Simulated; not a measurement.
# SiPO+ (triplet): inputs that go wrong

3 inputs are run for SiPO+ (triplet) as typed; the log has to tell whether the result can be used and what must change.

Computed with an electronic-structure code, Gaussian basis. Level: the settings change from run to run.

34 further runs of the same task are left out: 8 for a known fault of the program, 13 that didn't finish, 13 set aside as unsound or not needed. Runs told in other sessions of the task aren't counted.

## Step 1: What is computed

The geometry is a PBE0/def2-TZVP stationary point (not a proven minimum) of the parent state, kept for this charge and spin.

3 atoms, charge 1, spin multiplicity 3.

Atoms are counted from 1 here; the program's logs count them from 0.

Bond lengths: P1–O2 1.620 Å, O2–Si3 1.627 Å. Angles: P1–O2–Si3 180.0°.

## Step 2: Attempt 1

Input file in.yaml:

```yaml
crystal:
  periodic: [false, false, false]
  atoms:
    - {symbol: P, position_ang: [0.000000, 0.000000, -1.622100]}
    - {symbol: O, position_ang: [0.000000, 0.000000, -0.002600]}
    - {symbol: Si, position_ang: [0.000000, 0.000000, 1.624700]}
basis:
  gaussian: {orbitals: "6-31G*"}
total_charge: 1
correlation: {active_space: {window: {electrons: 4, orbitals: 4}}}
accuracy: high
magnetization: {spin_polarized: true, initial_magnetization: 2}
```

Run with:

```console
> dft run in.yaml --threads 1 --pin off --events-out ev --progress --plain --max-ram 2393MiB
```

The program printed:

```text
Error: invalid value for `correlation.active_space`: it starts from restricted Hartree–Fock orbitals; set hamiltonian.xc: hf without magnetization.spin_polarized
```

Wall time 0.03 s (1 thread of Arm Neoverse V1, shared host).

**Diagnosis.** The run was refused. An active space is asked on unrestricted orbitals. Fix: drop spin_polarized: true.

## Step 3: Attempt 2

Input file in.yaml:

```yaml
crystal:
  periodic: [false, false, false]
  atoms:
    - {symbol: P, position_ang: [0.000000, 0.000000, -1.622100]}
    - {symbol: O, position_ang: [0.000000, 0.000000, -0.002600]}
    - {symbol: Si, position_ang: [0.000000, 0.000000, 1.624700]}
basis:
  gaussian: {orbitals: STO-3G, fitting: {mean_field: def2-universal-jkfit}}
total_charge: 1
magnetization: {spin_polarized: true, initial_magnetization: 8}
correlation: {method: mp2, electrons: outside_noble_gas}
accuracy: high
```

The command is unchanged.

The program printed, shortened:

```text
Functional definition: HF
  name "HF"
  cite "Fock, Z. Phys. 61, 126 (1930) doi:10.1007/BF01340294"
  parent pbe
[...]
333 factors; integrals over basis functions are off by at most 8.1e-3 eV
[...]
mean field -18928.98228669 eV, -695.6272685107 hartree, gradient 2.5e-8 eV, S^2 20.000307; 11 other end points of the search recorded, 0 dependent functions left out
11 core orbitals not correlated: weight in the atoms' cores, before any rotation towards them, 1.000 or more for the frozen orbitals, at most 0.000 for the correlated occupied ones
reference -18928.98228669 eV, -695.6272685107 hartree; 11, 3 occupied and 1, 9 virtual orbitals, 333 factors
second order -0.44069789 eV of doubles, -0.00000000 eV of singles
Total energy: -18929.42298457 eV, -695.6434638593 hartree
```

Wall time 0.6 s (1 thread of Arm Neoverse V1, shared host).

**Diagnosis.** The run converged, which proves nothing about the input. Far too many unpaired electrons are asked for. Its energy belongs to the state of multiplicity 9, not to the triplet that was meant. To mend it, set initial_magnetization to that of the wanted state.

## Step 4: Attempt 3

Input file in.yaml:

```yaml
crystal:
  periodic: [false, false, false]
  atoms:
    - {symbol: P, position_ang: [0.000000, 0.000000, -1.622100]}
    - {symbol: O, position_ang: [0.000000, 0.000000, -0.002600]}
    - {symbol: Si, position_ang: [0.000000, 0.000000, 1.624700]}
basis:
  gaussian: {orbitals: STO-3G}
total_charge: 1
magnetization: {spin_polarized: false, initial_magnetization: 2}
hamiltonian: {xc: {name: B3LYP}}
correlation: {method: ccsd_t, frozen_orbitals: {P: 9}}
```

Same command.

The program printed:

```text
Functional definition: B3LYP
  name "B3LYP"
  cite "Stephens, Devlin, Chabalowski & Frisch, J. Phys. Chem. 98, 11623 (1994) doi:10.1021/j100096a001"
  cite "Becke, Phys. Rev. A 38, 3098 (1988) doi:10.1103/PhysRevA.38.3098"
  cite "Lee, Yang & Parr, Phys. Rev. B 37, 785 (1988) doi:10.1103/PhysRevB.37.785"
  cite "Vosko, Wilk & Nusair, Can. J. Phys. 58, 1200 (1980) doi:10.1139/p80-159"
  parameter a0 = 0.2
  parameter ax = 0.72
  parameter ac = 0.81
  exchange = (1 - a0 - ax)*slater_x + ax*b88_x + a0*exact_x
  correlation = (1 - ac)*vwn_rpa_c + ac*lyp_c
Error: "frozen_orbitals" has no count for O
```

Wall time 0.06 s (1 thread of Arm Neoverse V1, shared host).

Diagnosis: The run was refused. The frozen-orbital counts are incomplete or too large. Cure: leave frozen_orbitals out, or give each element a count that its core has.

## Step 5: How the runs ended

```csv
attempt,level,ended,cause,time
1,"CASSCF(4,4)/6-31G*",refused,an active space is asked on unrestricted orbitals,0.03 s
2,MP2 on UHF/STO-3G,converged,far too many unpaired electrons are asked for,0.6 s
3,CCSD(T)/STO-3G,refused,the frozen-orbital counts are incomplete or too large,0.06 s
```

2 refused, 1 converged. The input that converges on a wrong geometry or spin is the dangerous one: no error points at it, so geometry and ⟨S²⟩ have to be checked.
